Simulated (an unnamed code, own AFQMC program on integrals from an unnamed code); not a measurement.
# CH2B (doublet): AFQMC on the coupled-cluster ladder at distance B1–C2 = 2.169 Å, cc-pVDZ

How near does AFQMC come to the top of the ladder for CH2B (doublet)?

Method: cc-pVDZ, frozen cores; program: unnamed code, Gaussian basis, and an in-house AFQMC program on its integrals; all values are calculated.

To be run: PBE (unrestricted); r2SCAN (unrestricted); PBE0 (unrestricted); B3LYP (unrestricted); wB97M-V (unrestricted); B2PLYP (unrestricted); CCSD(T) on UHF; CCSDT(Q) on UHF; Phaseless AFQMC, CISD trial on UHF; Phaseless AFQMC, single-determinant trial on UHF.

### Step 1. The system

The geometry derives from a PBE0/def2-TZVP stationary point (not a proven minimum). One bond is set to the value named and the two fragments are kept rigid.

4 atoms, charge 0, spin multiplicity 2.

Atoms are counted from 1 here; the program's logs count them from 0.

Bond lengths: B1–H3 1.172 Å, C2–H4 1.070 Å.

### Step 2. PBE (unrestricted)

in.yaml

```yaml
crystal:
  periodic: [false, false, false]
  atoms:
    - {symbol: B, position_ang: [0.000000, 0.000000, 1.058788]}
    - {symbol: C, position_ang: [0.000000, 0.000000, -1.110212]}
    - {symbol: H, position_ang: [0.000000, 0.000000, 2.231248]}
    - {symbol: H, position_ang: [0.000000, 0.000000, -2.179824]}
basis:
  gaussian: {orbitals: cc-pVDZ}
magnetization: {spin_polarized: true, initial_magnetization: 1}
hamiltonian: {xc: {name: PBE}}
output: {orbitals: {seedname: orbitals}}
```

The run is started by

```bash
dft run in.yaml --threads 1 --pin off --events-out ev --progress --plain --max-ram 1382MiB
```

The program printed:

```text
Functional definition: PBE
  name "PBE"
  cite "Perdew, Burke & Ernzerhof, Phys. Rev. Lett. 77, 3865 (1996) doi:10.1103/PhysRevLett.77.3865"
  parent pbe
  parameter kappa = 0.804
  parameter beta = 0.06672455060314922
  exchange = pbe_x(kappa = kappa, mu = beta*pi^2/3)
  correlation = pbe_c(beta = beta)
450 factors; their error is unknown
mean field evaluation 1: about -1723.1738 eV, gradient 3.7e1 eV
mean field evaluation 2: about -1593.3369 eV, gradient 9.0e1 eV
mean field evaluation 4: about -1733.3122 eV, gradient 5.5e0 eV
mean field evaluation 8: about -1733.7499 eV, gradient 4.8e-1 eV
mean field evaluation 16: about -1733.7359 eV, gradient 2.0e-4 eV
mean field evaluation 32: about -1733.7359 eV, gradient 1.6e-3 eV
mean field evaluation 64: about -1732.6615 eV, gradient 4.2e-1 eV
mean field evaluation 96: about -1731.7566 eV, gradient 5.4e0 eV
mean field -1733.73589314 eV, -63.7136189046 hartree, gradient 9.0e-6 eV, S^2 1.438330; 11 other end points of the search recorded, 0 dependent functions left out
reference -1733.73592254 eV, -63.7136199851 hartree; 7, 6 occupied and 31, 32 virtual orbitals, 450 factors
Total energy: -1733.73592254 eV, -63.7136199851 hartree
```

Wall time 3.7 s (1 thread of Intel Xeon Platinum 8259CL at 2.50GHz (Skylake/Cascade Lake), shared host).

From the report: ⟨S²⟩ of the determinant 1.438 (pure doublet: 0.75). The determinant is far from a pure spin state, so its energy mixes those of several spin states (harmless only where they are near-degenerate, as at dissociation).

### Step 3. r2SCAN (unrestricted)

Edit in.yaml of step 2 so:

```diff
@@ -10,3 +10,2 @@
 magnetization: {spin_polarized: true, initial_magnetization: 1}
-hamiltonian: {xc: {name: PBE}}
-output: {orbitals: {seedname: orbitals}}
+hamiltonian: {xc: {name: r2SCAN}}
```

Same command.

The program printed:

```text
Functional definition: r2SCAN
  name "r2SCAN"
  cite "Furness, Kaplan, Ning, Perdew & Sun, J. Phys. Chem. Lett. 11, 8208 (2020) doi:10.1021/acs.jpclett.0c02405"
  cite "Furness, Kaplan, Ning, Perdew & Sun, J. Phys. Chem. Lett. 11, 9248 (2020) doi:10.1021/acs.jpclett.0c03077"
  parent r2scan
  parameter k0 = 0.174
  parameter k1 = 0.065
  parameter a1 = 4.9479
  exchange = r2scan_x(k0 = k0, k1 = k1, a1 = a1)
  correlation = r2scan_c
450 factors; their error is unknown
mean field evaluation 1: about -1726.0220 eV, gradient 3.4e1 eV
mean field evaluation 2: about -1604.8992 eV, gradient 8.9e1 eV
mean field evaluation 4: about -1734.7680 eV, gradient 5.6e0 eV
mean field evaluation 8: about -1735.4906 eV, gradient 3.4e-1 eV
mean field evaluation 16: about -1735.4813 eV, gradient 1.3e-3 eV
mean field evaluation 32: about -1734.6604 eV, gradient 2.7e0 eV
mean field -1735.48125975 eV, -63.7777599443 hartree, gradient 6.1e-5 eV, S^2 1.680210; 7 other end points of the search recorded, 0 dependent functions left out
reference -1735.48126882 eV, -63.7777602775 hartree; 7, 6 occupied and 31, 32 virtual orbitals, 450 factors
Total energy: -1735.48126882 eV, -63.7777602775 hartree
```

It took 4 s on 1 thread of Intel Xeon Platinum 8259CL at 2.50GHz (Skylake/Cascade Lake), shared host.

From the report: ⟨S²⟩ of the determinant 1.680 (pure doublet: 0.75). The determinant is far from a pure spin state, so its energy mixes those of several spin states (harmless only where they are near-degenerate, as at dissociation).

### Step 4. PBE0 (unrestricted)

Edit in.yaml of step 3 so:

```diff
@@ -10,2 +10,3 @@
 magnetization: {spin_polarized: true, initial_magnetization: 1}
-hamiltonian: {xc: {name: r2SCAN}}
+hamiltonian: {xc: {name: PBE0}}
+output: {orbitals: {seedname: orbitals}}
```

Same command.

The program printed, cut to the lines that bear on the results:

```text
Functional definition: PBE0
  name "PBE0"
  cite "Adamo & Barone, J. Chem. Phys. 110, 6158 (1999) doi:10.1063/1.478522"
  cite "Perdew, Burke & Ernzerhof, Phys. Rev. Lett. 77, 3865 (1996) doi:10.1103/PhysRevLett.77.3865"
  parent pbe
[...]
354 factors; integrals over basis functions are off by at most 9.6e-4 eV
[...]
mean field -1733.97253008 eV, -63.7223151517 hartree, gradient 2.6e-5 eV, S^2 1.638978; 2 other end points of the search recorded, 0 dependent functions left out
reference -1733.97255244 eV, -63.7223159732 hartree; 7, 6 occupied and 31, 32 virtual orbitals, 354 factors
Total energy: -1733.97255244 eV, -63.7223159732 hartree
```

Wall time 1.5 s (1 thread of Intel Xeon Platinum 8259CL at 2.50GHz (Skylake/Cascade Lake), shared host).

From the report: ⟨S²⟩ of the determinant 1.639 (pure doublet: 0.75). The determinant is far from a pure spin state, so its energy mixes those of several spin states (harmless only where they are near-degenerate, as at dissociation).

### Step 5. B3LYP (unrestricted)

Edit in.yaml of step 4 so:

```diff
@@ -10,3 +10,2 @@
 magnetization: {spin_polarized: true, initial_magnetization: 1}
-hamiltonian: {xc: {name: PBE0}}
-output: {orbitals: {seedname: orbitals}}
+hamiltonian: {xc: {name: B3LYP}}
```

Same command.

The program printed, cut to the lines that bear on the results:

```text
Functional definition: B3LYP
  name "B3LYP"
  cite "Stephens, Devlin, Chabalowski & Frisch, J. Phys. Chem. 98, 11623 (1994) doi:10.1021/j100096a001"
  cite "Becke, Phys. Rev. A 38, 3098 (1988) doi:10.1103/PhysRevA.38.3098"
  cite "Lee, Yang & Parr, Phys. Rev. B 37, 785 (1988) doi:10.1103/PhysRevB.37.785"
  cite "Vosko, Wilk & Nusair, Can. J. Phys. 58, 1200 (1980) doi:10.1139/p80-159"
[...]
354 factors; integrals over basis functions are off by at most 9.6e-4 eV
[...]
mean field -1736.54553498 eV, -63.8168713378 hartree, gradient 2.6e-5 eV, S^2 1.556749; 6 other end points of the search recorded, 0 dependent functions left out
reference -1736.54573343 eV, -63.8168786307 hartree; 7, 6 occupied and 31, 32 virtual orbitals, 354 factors
Total energy: -1736.54573343 eV, -63.8168786307 hartree
```

It took 2.3 s on 1 thread of Intel Xeon Platinum 8259CL at 2.50GHz (Skylake/Cascade Lake), shared host.

From the report: ⟨S²⟩ of the determinant 1.557 (pure doublet: 0.75). The determinant is far from a pure spin state, so its energy mixes those of several spin states (harmless only where they are near-degenerate, as at dissociation).

### Step 6. wB97M-V (unrestricted)

Edit in.yaml of step 5 so:

```diff
@@ -10,2 +10,3 @@
 magnetization: {spin_polarized: true, initial_magnetization: 1}
-hamiltonian: {xc: {name: B3LYP}}
+hamiltonian: {xc: {name: wB97M-V}}
+output: {orbitals: {seedname: orbitals}}
```

Same command.

The program printed, cut to the lines that bear on the results:

```text
Functional definition: wB97M-V
  name "wB97M-V"
  cite "Mardirossian & Head-Gordon, J. Chem. Phys. 144, 214110 (2016) doi:10.1063/1.4952647"
  cite "Becke, J. Chem. Phys. 107, 8554 (1997) doi:10.1063/1.475007"
  cite "Vydrov & Van Voorhis, J. Chem. Phys. 133, 244103 (2010) doi:10.1063/1.3521275"
  # Of w^i u^j: cxij and so on, Table III.
[...]
  gx(w, u) = 1 - cx + cx01*u + cx10*w
  gss(w, u) = css00 + css04*u^4 + css10*w + css20*w^2 + css43*w^4*u^3
  gos(w, u) = cos00 + cos10*w + (cos20 + cos21*u)*w^2 + (cos60 + cos61*u)*w^6
[...]
      + integral(e_c_pw_mod_opposite_spin*gos(b97_w_opposite, b97_u_opposite)) + vv10(b, c)
354 factors; integrals over basis functions are off by at most 9.6e-4 eV
125 factors; integrals over basis functions are off by at most 2.7e-5 eV
[...]
mean field -1735.13058419 eV, -63.7648728552 hartree, gradient 2.0e-5 eV, S^2 1.589771; 0 other end points of the search recorded, 0 dependent functions left out
reference -1735.13061502 eV, -63.7648739883 hartree; 7, 6 occupied and 31, 32 virtual orbitals, 354 factors
Total energy: -1735.13061502 eV, -63.7648739883 hartree
```

Run time: 2.6 s. Hardware: 1 thread of Intel Xeon Platinum 8259CL at 2.50GHz (Skylake/Cascade Lake), shared host.

From the report: ⟨S²⟩ of the determinant 1.590 (pure doublet: 0.75). The determinant is far from a pure spin state, so its energy mixes those of several spin states (harmless only where they are near-degenerate, as at dissociation).

### Step 7. B2PLYP (unrestricted)

Edit in.yaml of step 6 so:

```diff
@@ -10,3 +10,3 @@
 magnetization: {spin_polarized: true, initial_magnetization: 1}
-hamiltonian: {xc: {name: wB97M-V}}
-output: {orbitals: {seedname: orbitals}}
+hamiltonian: {xc: {name: B2PLYP}}
+correlation: {electrons: outside_noble_gas}
```

Launched as before.

The program printed, cut to the lines that bear on the results:

```text
Functional definition: B2PLYP
  name "B2PLYP"
  cite "Grimme, J. Chem. Phys. 124, 034108 (2006) doi:10.1063/1.2148954"
  cite "Becke, Phys. Rev. A 38, 3098 (1988) doi:10.1103/PhysRevA.38.3098"
  cite "Lee, Yang & Parr, Phys. Rev. B 37, 785 (1988) doi:10.1103/PhysRevB.37.785"
[...]
354 factors; integrals over basis functions are off by at most 9.6e-4 eV
[...]
mean field -1732.82719215 eV, -63.6802247590 hartree, gradient 1.2e-6 eV, S^2 1.769046; 3 other end points of the search recorded, 0 dependent functions left out
2 core orbitals not correlated: weight in the atoms' cores, before any rotation towards them, 1.000 or more for the frozen orbitals, at most 0.000 for the correlated occupied ones
reference -1732.82731942 eV, -63.6802294362 hartree; 5, 4 occupied and 31, 32 virtual orbitals, 354 factors
second order -4.98143045 eV of doubles, -0.00000000 eV of singles
Total energy: -1734.17230564 eV, -63.7296567682 hartree
```

Run time: 2.5 s. Hardware: 1 thread of Intel Xeon Platinum 8259CL at 2.50GHz (Skylake/Cascade Lake), shared host.

From the report: ⟨S²⟩ of the determinant 1.769 (pure doublet: 0.75). The determinant is far from a pure spin state, so its energy mixes those of several spin states (harmless only where they are near-degenerate, as at dissociation).

### Step 8. CCSD(T) on UHF

Edit in.yaml of step 7 so:

```diff
@@ -10,3 +10,2 @@
 magnetization: {spin_polarized: true, initial_magnetization: 1}
-hamiltonian: {xc: {name: B2PLYP}}
-correlation: {electrons: outside_noble_gas}
+correlation: {method: ccsd_t, electrons: outside_noble_gas, hamiltonian_folder: ham}
```

The command is unchanged.

The program printed, cut to the lines that bear on the results:

```text
Functional definition: HF
  name "HF"
  cite "Fock, Z. Phys. 61, 126 (1930) doi:10.1007/BF01340294"
  parent pbe
[...]
354 factors; integrals over basis functions are off by at most 9.6e-4 eV
[...]
mean field -1726.29096425 eV, -63.4400228141 hartree, gradient 1.8e-6 eV, S^2 2.068076; 7 other end points of the search recorded, 0 dependent functions left out
determinant -1726.29096425 eV, -63.4400228141 hartree, with singles and doubles -1730.96848861 eV, -63.6119186639 hartree
determinant -1724.95263266 eV, -63.3908400353 hartree, with singles and doubles -1730.44793377 eV, -63.5927886262 hartree
determinant -1724.56519987 eV, -63.3766021429 hartree, with singles and doubles -1729.86607509 eV, -63.5714057142 hartree
determinant -1722.90933637 eV, -63.3157502817 hartree, with singles and doubles -1730.33322002 eV, -63.5885729739 hartree
determinant -1726.29096425 eV, -63.4400228141 hartree, with singles and doubles -1731.01491514 eV, -63.6136248072 hartree
determinant -1724.95263266 eV, -63.3908400353 hartree, with singles and doubles -1730.60545780 eV, -63.5985775277 hartree
2 core orbitals not correlated: weight in the atoms' cores, before any rotation towards them, 1.000 or more for the frozen orbitals, at most 0.000 for the correlated occupied ones
reference -1726.29096425 eV, -63.4400228141 hartree; 5, 4 occupied and 31, 32 virtual orbitals, 354 factors
second order -3.43877881 eV of doubles, -0.00000000 eV of singles
cycle   1  -4.72395087 eV  change    1.8e-8 eV  update   3.9e-6
perturbative correction -0.18643931 eV, -0.0068515184 hartree
WARN: the results are in doubt because among natural orbitals full CI differs from the method by -0.083 eV
Total energy: -1731.20135443 eV, -63.6204763250 hartree
In doubt: among natural orbitals full CI differs from the method by -0.083 eV
```

Run time: 4.9 s. Hardware: 1 thread of Intel Xeon Platinum 8259CL at 2.50GHz (Skylake/Cascade Lake), shared host.

From the report: ⟨S²⟩ of the determinant 2.068 (pure doublet: 0.75); correlation -4.9104 eV; T1 0.065; largest double amplitude 0.12. The determinant is far from a pure spin state, so its energy mixes those of several spin states (harmless only where they are near-degenerate, as at dissociation). The program marks this result as in doubt; its last lines say why.

This run also writes the integrals to the folder ham.

(Part 1 of 2 ends here.)
